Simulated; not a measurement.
# BH4+ (triplet): from Hartree-Fock to the top rungs at scale of all distances = 1.140, cc-pVDZ

Aim: climb from Hartree-Fock through coupled cluster and multireference methods for BH4+ (triplet) at one geometry and basis, and see what each rung misses.

Computed with an electronic-structure code, Gaussian basis. Level: cc-pVDZ, core rule «outside noble gas», up to 1 orbitals frozen.

To be run: UHF; CCSD(T) on ROHF; CCSD(T) on UHF; BCCD(T) on ROHF; CISD; CCSDT(Q) on ROHF; CCSDT(Q) on UHF; CASSCF and MRCISD+Q, 4 electrons in 4 orbitals; CASSCF and NEVPT2, 4 electrons in 4 orbitals; CASSCF and MRCISD+Q, 6 electrons in 8 orbitals; CASSCF and NEVPT2, 6 electrons in 8 orbitals; Full CI.

20 further runs of the same task are left out: 2 for a known fault of the program, 1 for a mislabelled method, 13 that didn't finish, 4 set aside as unsound or not needed.

### 1 What is computed

The geometry derives from a PBE0/def2-TZVP stationary point (not a proven minimum). All distances are scaled together.

5 atoms, charge 1, spin multiplicity 3.

Atoms are counted from 1 here; the program's logs count them from 0.

Bond lengths: B1–H2 1.432 Å, B1–H3 1.432 Å, B1–H4 1.432 Å, B1–H5 1.432 Å. Angles: H2–B1–H3 65.3°, H2–B1–H4 135.2°, H2–B1–H5 135.2°, H3–B1–H4 135.2°, H3–B1–H5 135.2°, H4–B1–H5 65.3°.

In the tables R marks a restricted open-shell determinant and U an unrestricted one; 'pair' is the active space of 4 electrons in 4 orbitals; 'valence' is the active space of 6 electrons in 8 orbitals; energies count from the table's Hartree-Fock row.

### 2 UHF

Input file in.yaml:

```yaml
crystal:
  periodic: [false, false, false]
  atoms:
    - {symbol: B, position_ang: [0.000000, 0.000000, 0.000000]}
    - {symbol: H, position_ang: [0.538621, 0.554376, 1.205327]}
    - {symbol: H, position_ang: [-0.553801, -0.536808, 1.206400]}
    - {symbol: H, position_ang: [-0.537981, 0.537398, -1.213276]}
    - {symbol: H, position_ang: [0.553161, -0.554967, -1.198450]}
basis:
  gaussian: {orbitals: cc-pVDZ}
total_charge: 1
magnetization: {spin_polarized: true, initial_magnetization: 2}
hamiltonian: {xc: hf}
output: {orbitals: {seedname: orbitals}}
```

Started as:

```bash
> dft run in.yaml --threads 1 --pin off --events-out ev --progress --plain --max-ram 2393MiB
```

Log:

```text
Functional definition: HF
  name "HF"
  cite "Fock, Z. Phys. 61, 126 (1930) doi:10.1007/BF01340294"
  parent pbe
  exchange = exact_x
  correlation = 0
305 factors; integrals over basis functions are off by at most 1.1e-3 eV
mean field evaluation 1: about -719.4621 eV, gradient 7.9e0 eV
mean field evaluation 2: about -719.4627 eV, gradient 7.9e0 eV
mean field evaluation 4: about -720.0810 eV, gradient 5.7e-1 eV
mean field evaluation 8: about -720.0885 eV, gradient 2.1e-3 eV
mean field -720.08846573 eV, -26.4627630219 hartree, gradient 1.9e-5 eV, S^2 2.013295; 0 other end points of the search recorded, 0 dependent functions left out
reference -720.08846573 eV, -26.4627630219 hartree; 5, 3 occupied and 29, 31 virtual orbitals, 305 factors
Total energy: -720.08846573 eV, -26.4627630219 hartree
```

Run time: 0.09 s. Hardware: 1 thread of Arm Neoverse V2, shared host.

From the report: ⟨S²⟩ of the determinant 2.013 (pure triplet: 2.00).

### 3 CCSD(T) on ROHF

in.yaml: that of step 2 with these lines changed.

```diff
@@ -11,4 +11,4 @@
 total_charge: 1
-magnetization: {spin_polarized: true, initial_magnetization: 2}
-hamiltonian: {xc: hf}
-output: {orbitals: {seedname: orbitals}}
+magnetization: {spin_polarized: false, initial_magnetization: 2}
+correlation: {method: ccsd_t, electrons: outside_noble_gas}
+output: {forces: true}
```

The command is unchanged.

Log:

```text
Functional definition: HF
  name "HF"
  cite "Fock, Z. Phys. 61, 126 (1930) doi:10.1007/BF01340294"
  parent pbe
  exchange = exact_x
  correlation = 0
305 factors; integrals over basis functions are off by at most 1.1e-3 eV
mean field evaluation 1: about -719.3744 eV, gradient 9.8e0 eV
mean field evaluation 2: about -719.3750 eV, gradient 9.8e0 eV
mean field evaluation 4: about -719.9262 eV, gradient 4.8e-1 eV
mean field evaluation 8: about -719.9278 eV, gradient 6.8e-5 eV
mean field evaluation 16: about -719.9278 eV, gradient 1.7e-6 eV
mean field -719.92782216 eV, -26.4568594797 hartree, gradient 1.7e-6 eV, S^2 2.000000; 0 other end points of the search recorded, 0 dependent functions left out
1 core orbitals not correlated: weight in the atoms' cores, before any rotation towards them, 1.000 or more for the frozen orbitals, at most 0.000 for the correlated occupied ones
reference -719.92782216 eV, -26.4568594797 hartree; 4, 2 occupied and 29, 31 virtual orbitals, 305 factors
second order -2.47615327 eV of doubles, -0.10031760 eV of singles
cycle   1  -3.06140853 eV  change   -4.8e-1 eV  update   5.2e-2
cycle   2  -3.24456107 eV  change   -1.8e-1 eV  update   2.0e-2
cycle   3  -3.25667748 eV  change   -1.2e-2 eV  update   5.8e-3
cycle   4  -3.25770446 eV  change   -1.0e-3 eV  update   1.8e-3
cycle   5  -3.25723902 eV  change    4.7e-4 eV  update   4.6e-4
cycle   6  -3.25731703 eV  change   -7.8e-5 eV  update   1.2e-4
cycle   7  -3.25736278 eV  change   -4.6e-5 eV  update   3.4e-5
cycle   8  -3.25734130 eV  change    2.1e-5 eV  update   1.1e-5
cycle   9  -3.25734678 eV  change   -5.5e-6 eV  update   3.3e-6
cycle  10  -3.25734678 eV  change  -4.6e-10 eV  update   1.0e-6
perturbative correction -0.07400668 eV, -0.0027196953 hartree
the calculation of the forces begins
Total energy: -723.25917562 eV, -26.5792844612 hartree
Atom 0 at     0.000000     0.000000     0.000000 Å, force    -0.000000     0.000000     0.000004 eV/Å
Atom 1 at     0.538621     0.554376     1.205327 Å, force    -0.657824    -0.681254    -1.780631 eV/Å
Atom 2 at    -0.553801    -0.536808     1.206400 Å, force     0.680248     0.655302    -1.781946 eV/Å
Atom 3 at    -0.537981     0.537398    -1.213276 Å, force     0.657040    -0.656025     1.790366 eV/Å
Atom 4 at     0.553161    -0.554967    -1.198450 Å, force    -0.679464     0.681978     1.772207 eV/Å
Dipole moment:    -0.000000    -0.000000     0.000000 e Å
```

Run time: 0.72 s. Hardware: 1 thread of Arm Neoverse V2, shared host.

From the report: correlation -3.3314 eV; T1 0.018; largest double amplitude 0.04.

### 4 CCSD(T) on UHF

in.yaml: that of step 3 with these lines changed.

```diff
@@ -11,3 +11,3 @@
 total_charge: 1
-magnetization: {spin_polarized: false, initial_magnetization: 2}
+magnetization: {spin_polarized: true, initial_magnetization: 2}
 correlation: {method: ccsd_t, electrons: outside_noble_gas}
```

Launched as before.

Log:

```text
Functional definition: HF
  name "HF"
  cite "Fock, Z. Phys. 61, 126 (1930) doi:10.1007/BF01340294"
  parent pbe
  exchange = exact_x
  correlation = 0
305 factors; integrals over basis functions are off by at most 1.1e-3 eV
mean field evaluation 1: about -719.4621 eV, gradient 7.9e0 eV
mean field evaluation 2: about -719.4627 eV, gradient 7.9e0 eV
mean field evaluation 4: about -720.0810 eV, gradient 5.7e-1 eV
mean field evaluation 8: about -720.0885 eV, gradient 2.1e-3 eV
mean field evaluation 16: about -720.0881 eV, gradient 1.7e-2 eV
mean field -720.08846573 eV, -26.4627630219 hartree, gradient 1.3e-6 eV, S^2 2.013295; 0 other end points of the search recorded, 0 dependent functions left out
1 core orbitals not correlated: weight in the atoms' cores, before any rotation towards them, 1.000 or more for the frozen orbitals, at most 0.000 for the correlated occupied ones
reference -720.08846573 eV, -26.4627630219 hartree; 4, 2 occupied and 29, 31 virtual orbitals, 305 factors
second order -2.38169665 eV of doubles, -0.00000000 eV of singles
cycle   1  -2.87074771 eV  change   -4.9e-1 eV  update   5.5e-2
cycle   2  -3.08518450 eV  change   -2.1e-1 eV  update   2.4e-2
cycle   3  -3.09938509 eV  change   -1.4e-2 eV  update   7.3e-3
cycle   4  -3.10135648 eV  change   -2.0e-3 eV  update   2.1e-3
cycle   5  -3.10065241 eV  change    7.0e-4 eV  update   4.4e-4
cycle   6  -3.10070634 eV  change   -5.4e-5 eV  update   1.3e-4
cycle   7  -3.10077235 eV  change   -6.6e-5 eV  update   4.0e-5
cycle   8  -3.10073583 eV  change    3.7e-5 eV  update   1.4e-5
cycle   9  -3.10074645 eV  change   -1.1e-5 eV  update   3.9e-6
cycle  10  -3.10074548 eV  change    9.7e-7 eV  update   1.2e-6
perturbative correction -0.07021410 eV, -0.0025803206 hartree
the calculation of the forces begins
Total energy: -723.25942531 eV, -26.5792936371 hartree
Atom 0 at     0.000000     0.000000     0.000000 Å, force    -0.000000     0.000000     0.000005 eV/Å
Atom 1 at     0.538621     0.554376     1.205327 Å, force    -0.658375    -0.681806    -1.780823 eV/Å
Atom 2 at    -0.553801    -0.536808     1.206400 Å, force     0.680801     0.655851    -1.782138 eV/Å
Atom 3 at    -0.537981     0.537398    -1.213276 Å, force     0.657590    -0.656575     1.790565 eV/Å
Atom 4 at     0.553161    -0.554967    -1.198450 Å, force    -0.680016     0.682530     1.772391 eV/Å
Dipole moment:    -0.000000    -0.000000     0.000000 e Å
```

It took 0.72 s on 1 thread of Arm Neoverse V2, shared host.

From the report: ⟨S²⟩ of the determinant 2.013 (pure triplet: 2.00); correlation -3.1710 eV; T1 0.016; largest double amplitude 0.04.

### 5 BCCD(T) on ROHF

in.yaml: that of step 4 with these lines changed.

```diff
@@ -11,4 +11,3 @@
 total_charge: 1
-magnetization: {spin_polarized: true, initial_magnetization: 2}
-correlation: {method: ccsd_t, electrons: outside_noble_gas}
-output: {forces: true}
+magnetization: {spin_polarized: false, initial_magnetization: 2}
+correlation: {method: bccd_t, electrons: outside_noble_gas}
```

Launched as before.

Log:

```text
Functional definition: HF
  name "HF"
  cite "Fock, Z. Phys. 61, 126 (1930) doi:10.1007/BF01340294"
  parent pbe
  exchange = exact_x
  correlation = 0
305 factors; integrals over basis functions are off by at most 1.1e-3 eV
mean field evaluation 1: about -719.3744 eV, gradient 9.8e0 eV
mean field evaluation 2: about -719.3750 eV, gradient 9.8e0 eV
mean field evaluation 4: about -719.9262 eV, gradient 4.8e-1 eV
mean field evaluation 8: about -719.9278 eV, gradient 6.8e-5 eV
mean field evaluation 16: about -719.9278 eV, gradient 1.7e-6 eV
mean field -719.92782216 eV, -26.4568594797 hartree, gradient 1.7e-6 eV, S^2 2.000000; 0 other end points of the search recorded, 0 dependent functions left out
1 core orbitals not correlated: weight in the atoms' cores, before any rotation towards them, 1.000 or more for the frozen orbitals, at most 0.000 for the correlated occupied ones
reference -719.92782216 eV, -26.4568594797 hartree; 4, 2 occupied and 29, 31 virtual orbitals, 305 factors
second order -2.47615327 eV of doubles, -0.10031760 eV of singles
cycle   1  -3.06720506 eV  change   -4.9e-1 eV  update   5.2e-2
cycle   2  -3.24377373 eV  change   -1.8e-1 eV  update   2.0e-2
cycle   3  -3.25743948 eV  change   -1.4e-2 eV  update   6.0e-3
cycle   4  -3.25788901 eV  change   -4.5e-4 eV  update   1.9e-3
cycle   5  -3.25755254 eV  change    3.4e-4 eV  update   5.8e-4
cycle   6  -3.25756089 eV  change   -8.4e-6 eV  update   1.6e-4
cycle   7  -3.25760059 eV  change   -4.0e-5 eV  update   4.7e-5
cycle   8  -3.25758360 eV  change    1.7e-5 eV  update   1.8e-5
cycle   9  -3.25758068 eV  change    2.9e-6 eV  update   6.2e-6
perturbative correction -0.07353773 eV, -0.0027024619 hartree
Total energy: -723.25894057 eV, -26.5792758233 hartree
```

It took 0.39 s on 1 thread of Arm Neoverse V2, shared host.

From the report: correlation -3.3311 eV; largest double amplitude 0.04.

### 6 CISD

in.yaml: that of step 5 with these lines changed.

```diff
@@ -12,2 +12,2 @@
 magnetization: {spin_polarized: false, initial_magnetization: 2}
-correlation: {method: bccd_t, electrons: outside_noble_gas}
+correlation: {active_space: {ras: {orbitals: [2, 2, 29], electrons: 6, max_holes: 2, max_particles: 2}, fixed_orbitals: true}}
```

The command is unchanged.

Log:

```text
Functional definition: HF
  name "HF"
  cite "Fock, Z. Phys. 61, 126 (1930) doi:10.1007/BF01340294"
  parent pbe
  exchange = exact_x
  correlation = 0
305 factors; integrals over basis functions are off by at most 1.1e-3 eV
mean field evaluation 1: about -719.3744 eV, gradient 9.8e0 eV
mean field evaluation 2: about -719.3750 eV, gradient 9.8e0 eV
mean field evaluation 4: about -719.9262 eV, gradient 4.8e-1 eV
mean field evaluation 8: about -719.9278 eV, gradient 6.8e-5 eV
mean field -719.92782216 eV, -26.4568594797 hartree, gradient 1.7e-6 eV, S^2 2.000000; 0 other end points of the search recorded, 0 dependent functions left out
reference -719.92782216 eV, -26.4568594797 hartree; 5, 3 occupied and 29, 31 virtual orbitals, 305 factors
state -723.10026215 eV, -26.5734444991 hartree
Total energy: -723.10026215 eV, -26.5734444991 hartree
```

Run time: 0.54 s. Hardware: 1 thread of Arm Neoverse V2, shared host.

From the report: 8,570 determinants.

### 7 CCSDT(Q) on ROHF

in.yaml: that of step 6 with these lines changed.

```diff
@@ -12,2 +12,2 @@
 magnetization: {spin_polarized: false, initial_magnetization: 2}
-correlation: {active_space: {ras: {orbitals: [2, 2, 29], electrons: 6, max_holes: 2, max_particles: 2}, fixed_orbitals: true}}
+correlation: {method: ccsdt_q, electrons: outside_noble_gas}
```

Same command.

Log:

```text
Functional definition: HF
  name "HF"
  cite "Fock, Z. Phys. 61, 126 (1930) doi:10.1007/BF01340294"
  parent pbe
  exchange = exact_x
  correlation = 0
640 factors; integrals over basis functions are off by at most 1.4e-7 eV
mean field evaluation 1: about -719.3744 eV, gradient 9.8e0 eV
mean field evaluation 2: about -719.3750 eV, gradient 9.8e0 eV
mean field evaluation 4: about -719.9262 eV, gradient 4.8e-1 eV
mean field evaluation 8: about -719.9278 eV, gradient 6.8e-5 eV
mean field evaluation 16: about -719.9278 eV, gradient 1.7e-6 eV
mean field -719.92782483 eV, -26.4568595778 hartree, gradient 1.7e-6 eV, S^2 2.000000; 0 other end points of the search recorded, 0 dependent functions left out
1 core orbitals not correlated: weight in the atoms' cores, before any rotation towards them, 1.000 or more for the frozen orbitals, at most 0.000 for the correlated occupied ones
reference -719.92782483 eV, -26.4568595778 hartree; 4, 2 occupied and 29, 31 virtual orbitals, 640 factors
second order -2.47616539 eV of doubles, -0.10031804 eV of singles
cycle   1  -3.06139696 eV  change   -4.8e-1 eV  update   5.6e-2
cycle   2  -3.33163644 eV  change   -2.7e-1 eV  update   2.5e-2
cycle   3  -3.34697722 eV  change   -1.5e-2 eV  update   7.4e-3
cycle   4  -3.35332760 eV  change   -6.4e-3 eV  update   3.2e-3
cycle   5  -3.35227824 eV  change    1.0e-3 eV  update   1.2e-3
cycle   6  -3.35221778 eV  change    6.0e-5 eV  update   4.0e-4
cycle   7  -3.35249455 eV  change   -2.8e-4 eV  update   1.6e-4
cycle   8  -3.35249279 eV  change    1.8e-6 eV  update   6.2e-5
cycle   9  -3.35246642 eV  change    2.6e-5 eV  update   2.0e-5
cycle  10  -3.35247468 eV  change   -8.3e-6 eV  update   6.1e-6
cycle  11  -3.35247790 eV  change   -3.2e-6 eV  update   2.1e-6
cycle  12  -3.35247785 eV  change    4.2e-8 eV  update   6.2e-7
perturbative correction -0.00154426 eV, -0.0000567504 hartree
Total energy: -723.28184694 eV, -26.5801176170 hartree
```

It took 2.6 s on 1 thread of Arm Neoverse V2, shared host.

From the report: correlation -3.3540 eV; T1 0.018; largest double amplitude 0.04.

### 8 CCSDT(Q) on UHF

in.yaml: that of step 7 with these lines changed.

```diff
@@ -11,3 +11,3 @@
 total_charge: 1
-magnetization: {spin_polarized: false, initial_magnetization: 2}
+magnetization: {spin_polarized: true, initial_magnetization: 2}
 correlation: {method: ccsdt_q, electrons: outside_noble_gas}
```

Same command.

Log:

```text
Functional definition: HF
  name "HF"
  cite "Fock, Z. Phys. 61, 126 (1930) doi:10.1007/BF01340294"
  parent pbe
  exchange = exact_x
  correlation = 0
640 factors; integrals over basis functions are off by at most 1.4e-7 eV
mean field evaluation 1: about -719.4621 eV, gradient 7.9e0 eV
mean field evaluation 2: about -719.4627 eV, gradient 7.9e0 eV
mean field evaluation 4: about -720.0810 eV, gradient 5.7e-1 eV
mean field evaluation 8: about -720.0885 eV, gradient 2.1e-3 eV
mean field evaluation 16: about -720.0881 eV, gradient 1.7e-2 eV
mean field -720.08846906 eV, -26.4627631444 hartree, gradient 1.3e-6 eV, S^2 2.013295; 0 other end points of the search recorded, 0 dependent functions left out
1 core orbitals not correlated: weight in the atoms' cores, before any rotation towards them, 1.000 or more for the frozen orbitals, at most 0.000 for the correlated occupied ones
reference -720.08846906 eV, -26.4627631444 hartree; 4, 2 occupied and 29, 31 virtual orbitals, 640 factors
second order -2.38170755 eV of doubles, -0.00000000 eV of singles
cycle   1  -2.87073527 eV  change   -4.9e-1 eV  update   5.9e-2
cycle   2  -3.16858632 eV  change   -3.0e-1 eV  update   2.8e-2
cycle   3  -3.18771215 eV  change   -1.9e-2 eV  update   8.5e-3
cycle   4  -3.19286407 eV  change   -5.2e-3 eV  update   3.3e-3
cycle   5  -3.19201715 eV  change    8.5e-4 eV  update   1.2e-3
cycle   6  -3.19199309 eV  change    2.4e-5 eV  update   4.2e-4
cycle   7  -3.19223201 eV  change   -2.4e-4 eV  update   1.9e-4
cycle   8  -3.19225775 eV  change   -2.6e-5 eV  update   6.9e-5
cycle   9  -3.19223860 eV  change    1.9e-5 eV  update   2.1e-5
cycle  10  -3.19224839 eV  change   -9.8e-6 eV  update   6.8e-6
cycle  11  -3.19225105 eV  change   -2.7e-6 eV  update   2.3e-6
cycle  12  -3.19225056 eV  change    4.9e-7 eV  update   7.0e-7
cycle  13  -3.19224978 eV  change    7.8e-7 eV  update   2.6e-7
cycle  14  -3.19224956 eV  change    2.2e-7 eV  update   8.9e-8
perturbative correction -0.00154608 eV, -0.0000568173 hartree
Total energy: -723.28226469 eV, -26.5801329692 hartree
```

Wall time 2.6 s (1 thread of Arm Neoverse V2, shared host).

From the report: ⟨S²⟩ of the determinant 2.013 (pure triplet: 2.00); correlation -3.1938 eV; T1 0.016; largest double amplitude 0.04.

### 9 CASSCF and MRCISD+Q, 4 electrons in 4 orbitals

in.yaml: that of step 8 with these lines changed.

```diff
@@ -11,3 +11,3 @@
 total_charge: 1
-magnetization: {spin_polarized: true, initial_magnetization: 2}
-correlation: {method: ccsdt_q, electrons: outside_noble_gas}
+magnetization: {spin_polarized: false, initial_magnetization: 2}
+correlation: {method: fic_mrcisd_q, electrons: outside_noble_gas, active_space: {window: {electrons: 4, orbitals: 4}}}
```

Same command.

Log:

```text
Functional definition: HF
  name "HF"
  cite "Fock, Z. Phys. 61, 126 (1930) doi:10.1007/BF01340294"
  parent pbe
  exchange = exact_x
  correlation = 0
305 factors; integrals over basis functions are off by at most 1.1e-3 eV
mean field evaluation 1: about -719.3744 eV, gradient 9.8e0 eV
mean field evaluation 2: about -719.3750 eV, gradient 9.8e0 eV
mean field evaluation 4: about -719.9262 eV, gradient 4.8e-1 eV
mean field evaluation 8: about -719.9278 eV, gradient 6.8e-5 eV
mean field -719.92782216 eV, -26.4568594797 hartree, gradient 1.7e-6 eV, S^2 2.000000; 0 other end points of the search recorded, 0 dependent functions left out
reference -719.92782216 eV, -26.4568594797 hartree; 5, 3 occupied and 29, 31 virtual orbitals, 305 factors
state -720.30793607 eV, -26.4708284084 hartree
contracted CI cycle   1: correlation 0.00000000 eV, 0.0000000000 hartree, residual 1.23e1 eV
contracted CI cycle   2: correlation -2.67897173 eV, -0.0984503951 hartree, residual 2.36e0 eV
contracted CI cycle   3: correlation -2.79021033 eV, -0.1025383382 hartree, residual 6.49e-1 eV
contracted CI cycle   4: correlation -2.79900404 eV, -0.1028615013 hartree, residual 1.90e-1 eV
contracted CI cycle   5: correlation -2.79976593 eV, -0.1028895003 hartree, residual 5.95e-2 eV
contracted CI cycle   6: correlation -2.79984196 eV, -0.1028922943 hartree, residual 2.03e-2 eV
contracted CI cycle   7: correlation -2.79985010 eV, -0.1028925935 hartree, residual 6.83e-3 eV
contracted CI cycle   8: correlation -2.79985106 eV, -0.1028926286 hartree, residual 2.44e-3 eV
contracted CI cycle   9: correlation -2.79985119 eV, -0.1028926333 hartree, residual 8.89e-4 eV
state -720.30793607 eV, -26.4708284084 hartree; corrected -723.28915289 eV, -26.5803861057 hartree
the orbitals are reached from a further start. From the first start the search ends at -720.30793597 eV, -26.4708284047 hartree
Total energy: -723.28915289 eV, -26.5803861057 hartree
```

Run time: 0.51 s. Hardware: 1 thread of Arm Neoverse V2, shared host.

From the report: 18 determinants; active occupations 1.98, 1.00, 1.00, 0.02.

### 10 CASSCF and NEVPT2, 4 electrons in 4 orbitals

in.yaml: that of step 9 with these lines changed.

```diff
@@ -12,2 +12,2 @@
 magnetization: {spin_polarized: false, initial_magnetization: 2}
-correlation: {method: fic_mrcisd_q, electrons: outside_noble_gas, active_space: {window: {electrons: 4, orbitals: 4}}}
+correlation: {method: sc_nevpt2, electrons: outside_noble_gas, active_space: {window: {electrons: 4, orbitals: 4}}}
```

The command is unchanged.

Log:

```text
Functional definition: HF
  name "HF"
  cite "Fock, Z. Phys. 61, 126 (1930) doi:10.1007/BF01340294"
  parent pbe
  exchange = exact_x
  correlation = 0
305 factors; integrals over basis functions are off by at most 1.1e-3 eV
mean field evaluation 1: about -719.3744 eV, gradient 9.8e0 eV
mean field evaluation 2: about -719.3750 eV, gradient 9.8e0 eV
mean field evaluation 4: about -719.9262 eV, gradient 4.8e-1 eV
mean field evaluation 8: about -719.9278 eV, gradient 6.8e-5 eV
mean field -719.92782216 eV, -26.4568594797 hartree, gradient 1.7e-6 eV, S^2 2.000000; 0 other end points of the search recorded, 0 dependent functions left out
reference -719.92782216 eV, -26.4568594797 hartree; 5, 3 occupied and 29, 31 virtual orbitals, 305 factors
state -720.30793607 eV, -26.4708284084 hartree
state -720.30793607 eV, -26.4708284084 hartree; corrected -722.50470763 eV, -26.5515582742 hartree
the orbitals are reached from a further start. From the first start the search ends at -720.30793597 eV, -26.4708284047 hartree
Total energy: -722.50470763 eV, -26.5515582742 hartree
```

It took 0.3 s on 1 thread of Arm Neoverse V2, shared host.

From the report: 18 determinants; active occupations 1.98, 1.00, 1.00, 0.02.

(Continued in part 2 of 2.)
